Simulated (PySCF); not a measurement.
# C3H2N2 (malononitrile): wB97X/cc-pVDZ

What is the energy change on altering one bond length of C3H2N2 (malononitrile) at wB97X/cc-pVDZ? Input form: a Python script.

The calculation is run with PySCF 2.14.0.

1 further run of the same task is left out (set aside as unsound or not needed).

## 1. The structure to begin with

C3H2N2: 7 atoms, total charge 0, spin state singlet. As SMILES, `N#CCC#N`. The coordinates come from a GFN2-xTB relaxation.

Bond lengths: N1–C2 1.141 Å, C2–C3 1.447 Å, C3–C4 1.447 Å, C4–N5 1.141 Å, C3–H6 1.096 Å, C3–H7 1.096 Å. Angles: N1–C2–C3 179.6°, C2–C3–C4 110.0°, C3–C4–N5 179.8°, C2–C3–H6 109.3°, C2–C3–H7 109.4°, C4–C3–H6 109.3°, C4–C3–H7 109.4°, H6–C3–H7 109.4°.

## 2. The energy at wB97X/cc-pVDZ

File calc.py:

```python
from pyscf import gto, dft

mol = gto.Mole()
mol.atom = '''
N     -1.026310    -4.160175     1.137199
C     -0.722556    -2.042510     0.870294
C     -0.329455     0.644680     0.547643
C      1.194987     1.106718    -1.675847
N      2.402220     1.465502    -3.425809
H      0.641468     1.399021     2.213682
H     -2.160354     1.586746     0.332819
'''
mol.charge = 0
mol.basis = 'cc-pvdz'
mol.max_memory = 1860
mol.unit = 'bohr'
mol.verbose = 3
mol.build()

calc0 = dft.RKS(mol)
calc0.xc = 'wb97x'
calc0.grids.level = 5
calc0.conv_tol = 1e-10
calc0.kernel()
if not calc0.converged:
    calc0 = calc0.newton().run(calc0.mo_coeff, calc0.mo_occ)

etot = calc0.e_tot
print('E(%s) = %.9f' % ('WB97X', etot))
```

Started as:

```bash
$ OMP_NUM_THREADS=1 python calc.py
```

The program printed:

```text
converged SCF energy = -224.930205984274
E(WB97X) = -224.930205984
```

It took 20 s on 1 thread of Arm Neoverse V2, shared host; peak memory 0.4 GiB.

## 3. The distorted shape

File job.py:

```python
from pyscf import gto, dft

molecule = gto.M(
    atom='''
N   -0.946446  -2.323719   1.190085
C   -0.785706  -1.203099   1.048845
C   -0.577686   0.218901   0.878105
C    0.632360   0.585650  -0.886820
N    1.271200   0.775510  -1.812860
H   -0.063896   0.618081   1.759735
H   -1.546556   0.717421   0.764425
''',
    basis='cc-pvdz',
    spin=0,
    max_memory=1860,
    verbose=4,
)

mf = dft.RKS(molecule)
mf.xc = 'wb97x'
mf.conv_tol = 1e-10
mf.grids.level = 5
mf.kernel()
if not mf.converged:
    mf = mf.newton().run(mf.mo_coeff, mf.mo_occ)

e_tot = mf.e_tot
print('E(%s) = %.9f' % ('WB97X', e_tot))
```

Started as:

```bash
$ OMP_NUM_THREADS=1 python job.py
```

The program printed:

```text
PySCF version 2.14.0

[INPUT] num. atoms = 7
[INPUT] num. electrons = 34
[INPUT] charge = 0
[INPUT] spin (= nelec alpha-beta = 2S) = 0
[INPUT] symmetry False subgroup None
[INPUT] Mole.unit = angstrom
[INPUT] Symbol           X                Y                Z      unit          X                Y                Z       unit  Magmom
[INPUT]  1 N     -0.946446000000  -2.323719000000   1.190085000000 AA   -1.788523731690  -4.391192500448   2.248934714953 Bohr   0.0
[INPUT]  2 C     -0.785706000000  -1.203099000000   1.048845000000 AA   -1.484769154428  -2.273527610738   1.982029797119 Bohr   0.0
[INPUT]  3 C     -0.577686000000   0.218901000000   0.878105000000 AA   -1.091668325995   0.413662938393   1.659377958611 Bohr   0.0
[INPUT]  4 C      0.632360000000   0.585650000000  -0.886820000000 AA    1.194987212130   1.106718104852  -1.675846921787 Bohr   0.0
[INPUT]  5 N      1.271200000000   0.775510000000  -1.812860000000 AA    2.402219849547   1.465501506861  -3.425808902179 Bohr   0.0
[INPUT]  6 H     -0.063896000000   0.618081000000   1.759735000000 AA   -0.120745940455   1.168003812797   3.325417201811 Bohr   0.0
[INPUT]  7 H     -1.546556000000   0.717421000000   0.764425000000 AA   -2.922567276303   1.355729206012   1.444553892771 Bohr   0.0

nuclear repulsion = 114.86153107346
number of shells = 31
number of NR pGTOs = 144
number of NR cGTOs = 80
basis = cc-pvdz
ecp = {}

******** <class 'pyscf.dft.rks.RKS'> ********
method = RKS
initial guess = minao
damping factor = 0
level_shift factor = 0
DIIS = <class 'pyscf.scf.diis.CDIIS'>
diis_start_cycle = 1
diis_space = 8
diis_damp = 0
SCF conv_tol = 1e-10
SCF conv_tol_grad = None
SCF max_cycles = 50
direct_scf = True
direct_scf_tol = 1e-13
XC library pyscf.dft.libxc version 7.0.0
    S. Lehtola, C. Steigemann, M. J.T. Oliveira, and M. A.L. Marques.,  SoftwareX 7, 1–5 (2018)
XC functionals = wb97x
radial grids:
    Treutler-Ahlrichs [JCP 102, 346 (1995); DOI:10.1063/1.469408] (M4) radial grids

becke partition: Becke, JCP 88, 2547 (1988); DOI:10.1063/1.454033
pruning grids: <function nwchem_prune>
grids dens level: 5
symmetrized grids: False
atomic radii adjust function: <function treutler_atomic_radii_adjust>
small_rho_cutoff = 0
Set gradient conv threshold to 1e-05
Initial guess from minao.
tot grids = 260248
init E= -225.169050735592
  HOMO = -0.358828471997831  LUMO = -0.118745717122699  gap/eV = 6.53298
cycle= 1 E= -224.659618309532  delta_E= 0.509  |g|= 0.76  |ddm|= 2.75
  HOMO = -0.363483216807053  LUMO = -0.17004085476929  gap/eV = 5.26383
cycle= 2 E= -224.438098361311  delta_E= 0.222  |g|= 1.31  |ddm|= 1.44
  HOMO = -0.447618527084252  LUMO = -0.0797207497700581  gap/eV = 10.01101
cycle= 3 E= -224.819444074214  delta_E= -0.381  |g|= 0.0675  |ddm|= 0.857
  HOMO = -0.447535428870932  LUMO = -0.0609927434236512  gap/eV = 10.51836
cycle= 4 E= -224.820397124415  delta_E= -0.000953  |g|= 0.0703  |ddm|= 0.113
  HOMO = -0.450331186932271  LUMO = -0.0588141794223231  gap/eV = 10.65372
cycle= 5 E= -224.821582113108  delta_E= -0.00118  |g|= 0.0127  |ddm|= 0.048
  HOMO = -0.451259231943486  LUMO = -0.059756707433233  gap/eV = 10.65333
cycle= 6 E= -224.821670184351  delta_E= -8.81e-05  |g|= 0.00549  |ddm|= 0.0212
  HOMO = -0.451805367342672  LUMO = -0.0594291620166278  gap/eV = 10.67710
cycle= 7 E= -224.821688082258  delta_E= -1.79e-05  |g|= 0.00182  |ddm|= 0.0097
  HOMO = -0.451839638690776  LUMO = -0.0594404824373331  gap/eV = 10.67772
cycle= 8 E= -224.82169058076  delta_E= -2.5e-06  |g|= 0.000335  |ddm|= 0.00452
  HOMO = -0.451933819399673  LUMO = -0.0595050927047502  gap/eV = 10.67853
cycle= 9 E= -224.821690661516  delta_E= -8.08e-08  |g|= 0.000112  |ddm|= 0.000921
  HOMO = -0.451924295990412  LUMO = -0.0594896813843775  gap/eV = 10.67869
cycle= 10 E= -224.821690667462  delta_E= -5.95e-09  |g|= 2.64e-05  |ddm|= 0.000252
  HOMO = -0.451924385827537  LUMO = -0.0594890131456491  gap/eV = 10.67871
cycle= 11 E= -224.821690667917  delta_E= -4.55e-10  |g|= 9.1e-06  |ddm|= 7.61e-05
  HOMO = -0.451925636354777  LUMO = -0.0594885326300325  gap/eV = 10.67876
cycle= 12 E= -224.821690667948  delta_E= -3.1e-11  |g|= 7.87e-06  |ddm|= 1.95e-05
  HOMO = -0.451924863033427  LUMO = -0.0594897629332674  gap/eV = 10.67870
Extra cycle  E= -224.821690667939  delta_E= 8.53e-12  |g|= 1.13e-05  |ddm|= 1.22e-05
converged SCF energy = -224.821690667939
E(WB97X) = -224.821690668
```

It took 23 s on 1 thread of Arm Neoverse V2, shared host; peak memory 0.4 GiB.

## 4. What came out

At wB97X/cc-pVDZ:

| quantity | value |
| --- | --- |
| first shape: total energy | -224.93021 Eh |
| first shape: dipole moment | 3.84 D |
| first shape: HOMO energy | -12.40 eV |
| first shape: LUMO energy | 2.19 eV |
| first shape: HOMO–LUMO gap | 14.59 eV |
| distorted shape: total energy | -224.82169 Eh |
| distorted shape: dipole moment | 4.52 D |
| distorted shape: HOMO energy | -12.30 eV |
| distorted shape: LUMO energy | -1.62 eV |
| distorted shape: HOMO–LUMO gap | 10.68 eV |
| energy change with the C3–C4 bond stretched from 1.447 to 2.171 Å | 2.953 eV |

In words: With the C3–C4 bond stretched from 1.447 to 2.171 Å the energy rises by 2.95 eV (68 kcal/mol). The first shape isn't relaxed at this level, so the change isn't measured from a minimum.
